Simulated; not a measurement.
ScB2 in space group P6/mmm (No. 191; Sc on 1a, B on 2d), the unnamed program at the PBEsol level (PAW), all energies at zero smearing, with the estimated change up to a 700 eV cutoff added, with one set of potentials and settings (totals compare only within such a set). Cell of 3 atoms (1 Sc, 2 B): -2419.392 eV.

| element | reference phase | E (eV/atom) |
|---|---|---|
| Sc | P6_3/mmc, 2 atoms in the cell | -2111.3699 |
| B | R-3m, 12 atoms in the cell | -152.6698 |

Formation energy per atom, worked out: (-2419.392 − 1×(-2111.3699) − 2×(-152.6698))/3 = -0.894 eV/atom (-86 kJ per mol of atoms), at 0 K, without zero-point energy or fitted corrections.

Measured, for comparison: ΔH_f (eV/atom) -1.06 [room temperature; 298 K; as given in Amanda Wang, Ryan Kingsbury, Matthew McDermott et al., Scientific Reports (2021), doi:10.1038/s41598-021-94550-5] against -0.89. The calculation is for a static lattice.

The workflow started from a Materials Project entry (that database holds measured and hypothetical structures alike); the Crystallography Open Database files this formula in space group No. 191, but the cells were not matched. Its standing as an ambient phase is unchecked. Symmetry was held in the PBEsol relaxation; phonons on a q-mesh show no instability. The run is not spin-polarised. The references are the lowest solids computed at this level, not always the standard phases.

Potentials: the later of the program's two PAW sets.
